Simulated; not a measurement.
# C4H8O: one molecule under many settings, part 2 of 2

Gaussian basis; the settings change from run to run. The steps go on from the part before.

### Step 9. LC-wPBE/x2c-TZVPPall

Options: charge +1, multiplicity 2, atoms shaken by 0.03 Å.

Input file in.yaml:

```yaml
crystal:
  periodic: [false, false, false]
  atoms:
    - {symbol: C, position_ang: [-0.983976, 1.206054, 0.681916]}
    - {symbol: C, position_ang: [-0.121158, 0.532183, -0.328930]}
    - {symbol: C, position_ang: [1.029783, -0.408164, 0.173095]}
    - {symbol: C, position_ang: [0.398914, -1.413084, -0.621813]}
    - {symbol: O, position_ang: [-0.823909, -0.560021, -0.942210]}
    - {symbol: H, position_ang: [-1.307849, 0.574782, 1.418571]}
    - {symbol: H, position_ang: [-0.418600, 2.062009, 1.098683]}
    - {symbol: H, position_ang: [-1.883624, 1.628900, 0.197075]}
    - {symbol: H, position_ang: [0.195967, 1.292460, -1.107110]}
    - {symbol: H, position_ang: [2.053357, -0.078131, -0.109525]}
    - {symbol: H, position_ang: [0.966776, -0.551001, 1.308538]}
    - {symbol: H, position_ang: [0.089433, -2.419866, -0.168789]}
    - {symbol: H, position_ang: [0.872764, -1.682602, -1.565787]}
basis:
  gaussian: {orbitals: x2c-TZVPPall}
total_charge: 1
magnetization: {spin_polarized: true, initial_magnetization: 1}
hamiltonian: {xc: {name: LC-wPBE}}
output: {forces: true}
```

Run with:

```bash
dft run in.yaml --threads 4 --pin off --events-out ev --progress --plain --max-ram 10444MiB
```

Log, cut to the lines that bear on the results:

```text
Functional definition: LC-wPBE
  name "LC-wPBE"
  cite "Vydrov & Scuseria, J. Chem. Phys. 125, 234109 (2006) doi:10.1063/1.2409292"
  cite "Heyd & Scuseria, J. Chem. Phys. 120, 7274 (2004) doi:10.1063/1.1668634"
  cite "Ernzerhof & Perdew, J. Chem. Phys. 109, 3313 (1998) doi:10.1063/1.476928"
  cite "Perdew, Burke & Ernzerhof, Phys. Rev. Lett. 77, 3865 (1996) doi:10.1103/PhysRevLett.77.3865"
  parent pbe
[...]
1343 factors; their error is unknown
431 factors; integrals over basis functions are off by at most 1.9e-5 eV
[...]
mean field -6316.43781816 eV, -232.1248083822 hartree, gradient 4.2e-5 eV, S^2 0.755608; 2 other end points of the search recorded, 0 dependent functions left out
[...]
reference -6316.43781817 eV, -232.1248083824 hartree; 20, 19 occupied and 247, 248 virtual orbitals, 1343 factors
Total energy: -6316.43781817 eV, -232.1248083824 hartree
Relativity: scalar
[...]
Atom 3 at     0.398914    -1.413084    -0.621813 Å, force    -2.257035    -3.035927    -0.992283 eV/Å
Atom 4 at    -0.823909    -0.560021    -0.942210 Å, force     2.035821    -0.930624     0.214940 eV/Å
Atom 5 at    -1.307849     0.574782     1.418571 Å, force    -0.577563    -1.731903     1.999738 eV/Å
Atom 6 at    -0.418600     2.062009     1.098683 Å, force    -0.241631    -0.552915    -0.116622 eV/Å
Atom 7 at    -1.883624     1.628900     0.197075 Å, force     0.442058    -0.127173     0.141638 eV/Å
Atom 8 at     0.195967     1.292460    -1.107110 Å, force    -0.389119    -0.916387     0.319359 eV/Å
Atom 9 at     2.053357    -0.078131    -0.109525 Å, force    -0.730022    -0.438324     0.221887 eV/Å
Atom 10 at     0.966776    -0.551001     1.308538 Å, force     0.098655     0.143899    -1.720377 eV/Å
Atom 11 at     0.089433    -2.419866    -0.168789 Å, force    -0.012614     1.470139    -0.528532 eV/Å
Atom 12 at     0.872764    -1.682602    -1.565787 Å, force    -0.161740     0.165243    -0.395934 eV/Å
Dipole moment:     0.305593    -0.129442    -0.068318 e Å
```

Wall time 6 s (4 threads of Intel Xeon Platinum 8488C, shared host); peak memory 0.61 GiB.

Largest force 3.911 eV/Å, ⟨S²⟩ 0.756.

### Step 10. rPW86-PBE/aug-pcseg-2

Options: rVV10 dispersion, relativity set to scalar, high accuracy.

Input file in.yaml:

```yaml
crystal:
  periodic: [false, false, false]
  atoms:
    - {symbol: C, position_ang: [-0.993877, 1.222858, 0.670826]}
    - {symbol: C, position_ang: [-0.126722, 0.509561, -0.326698]}
    - {symbol: C, position_ang: [1.018046, -0.374033, 0.185001]}
    - {symbol: C, position_ang: [0.361951, -1.459707, -0.667404]}
    - {symbol: O, position_ang: [-0.779685, -0.630629, -0.919982]}
    - {symbol: H, position_ang: [-1.313079, 0.538864, 1.460584]}
    - {symbol: H, position_ang: [-0.444941, 2.052698, 1.124927]}
    - {symbol: H, position_ang: [-1.884154, 1.628274, 0.184422]}
    - {symbol: H, position_ang: [0.197884, 1.204583, -1.113390]}
    - {symbol: H, position_ang: [2.030423, -0.076109, -0.084127]}
    - {symbol: H, position_ang: [0.965325, -0.562707, 1.258055]}
    - {symbol: H, position_ang: [0.088272, -2.391712, -0.165211]}
    - {symbol: H, position_ang: [0.900856, -1.696739, -1.592305]}
basis:
  gaussian: {orbitals: aug-pcseg-2}
hamiltonian: {xc: {name: rPW86-PBE}, dispersion: rvv10, pseudopotentials: {relativity: scalar}}
accuracy: high
output: {forces: true}
```

The command is unchanged.

Log, cut to the lines that bear on the results:

```text
Functional definition: rPW86-PBE+rVV10
  name "rPW86-PBE+rVV10"
  cite "Murray, Lee & Langreth, J. Chem. Theory Comput. 5, 2754 (2009) doi:10.1021/ct900365q"
  cite "Perdew, Burke & Ernzerhof, Phys. Rev. Lett. 77, 3865 (1996) doi:10.1103/PhysRevLett.77.3865"
  cite "Vydrov & Van Voorhis, J. Chem. Phys. 133, 244103 (2010) doi:10.1063/1.3521275"
  cite "Sabatini, Gorni & de Gironcoli, Phys. Rev. B 87, 041108(R) (2013) doi:10.1103/PhysRevB.87.041108"
  parent "pbe"
[...]
6083 factors; integrals over basis functions are off by at most 3.3e-9 eV
[...]
mean field -6339.95497452 eV, -232.9890479379 hartree, gradient 7.3e-8 eV, S^2 0.000000; 0 other end points of the search recorded, 0 dependent functions left out
[...]
reference -6339.95499559 eV, -232.9890487122 hartree; 20, 20 occupied and 394, 394 virtual orbitals, 6083 factors
Total energy: -6339.95499559 eV, -232.9890487122 hartree
[...]
Atom 3 at     0.361951    -1.459707    -0.667404 Å, force     0.475620    -0.630531     0.005253 eV/Å
Atom 4 at    -0.779685    -0.630629    -0.919982 Å, force    -1.021050    -0.192141    -0.477770 eV/Å
Atom 5 at    -1.313079     0.538864     1.460584 Å, force    -0.040373    -0.072601     0.099281 eV/Å
Atom 6 at    -0.444941     2.052698     1.124927 Å, force     0.048365     0.101106     0.056855 eV/Å
Atom 7 at    -1.884154     1.628274     0.184422 Å, force    -0.105065     0.053197    -0.040087 eV/Å
Atom 8 at     0.197884     1.204583    -1.113390 Å, force     0.048993     0.110927    -0.105093 eV/Å
Atom 9 at     2.030423    -0.076109    -0.084127 Å, force     0.114416     0.030251    -0.018032 eV/Å
Atom 10 at     0.965325    -0.562707     1.258055 Å, force     0.007659    -0.017314     0.124265 eV/Å
Atom 11 at     0.088272    -2.391712    -0.165211 Å, force    -0.026048    -0.122549     0.036303 eV/Å
Atom 12 at     0.900856    -1.696739    -1.592305 Å, force     0.072058    -0.050074    -0.116024 eV/Å
Dipole moment:     0.304401     0.088317     0.182013 e Å
```

Run time: 68 s. Hardware: 4 threads of Intel Xeon Platinum 8488C, shared host; peak memory 6.5 GiB.

Largest force 1.144 eV/Å, dipole 1.76 D.

### Step 11. The runs in one table

```csv
level,charge,multiplicity,geometry,functions,energy (eV),time
revPBE/STO-3G,0,1,relaxed,33,-6244.481,0.5 s
rPW86-PBE/def2-mTZVPP,0,3,relaxed,140,-6329.909,11 s
B97M-V/aug-cc-pVDZ,0,1,scaled,187,-6322.065,7.5 s
r2SCANh/6-31G*,0,1,relaxed,91,-6320.498,0.8 s
r2SCAN/def2-TZVPD,0,1,relaxed,260,-6323.322,3.9 s
LC-wPBE/def2-TZVPD,0,1,shaken,260,-6317.817,3.8 s
PBEsol/x2c-TZVPPall,0,1,relaxed,267,-6296.610,1.6 s
LC-wPBE/x2c-TZVPPall,1,2,shaken,267,-6316.438,6 s
rPW86-PBE/aug-pcseg-2,0,1,relaxed,414,-6339.955,68 s
```

### Step 12. Summary of results

What follows sums up all 2 parts.

```
                                         quantity                        value
                                             runs                            9
                                         quickest         revPBE/STO-3G, 0.5 s
                                          slowest  rPW86-PBE/aug-pcseg-2, 68 s
spread of total energies, same state and geometry                      95.5 eV
                  dipole, same state and geometry               1.70 to 1.85 D
```

What this shows: rPW86-PBE/aug-pcseg-2 took 135 times as long as revPBE/STO-3G. The jobs differ in tasks and options as well as level. The totals spread over 95 eV; they can't be compared across methods or bases. At the PBE0-D4/def2-TZVP geometry and in the same state, the sound runs without point charges leave forces up to 1.14 eV/Å (rPW86-PBE/aug-pcseg-2), against 21.4 eV/Å where the atoms were moved. At that geometry and state the dipole changes by 9 % between the lowest and highest value.
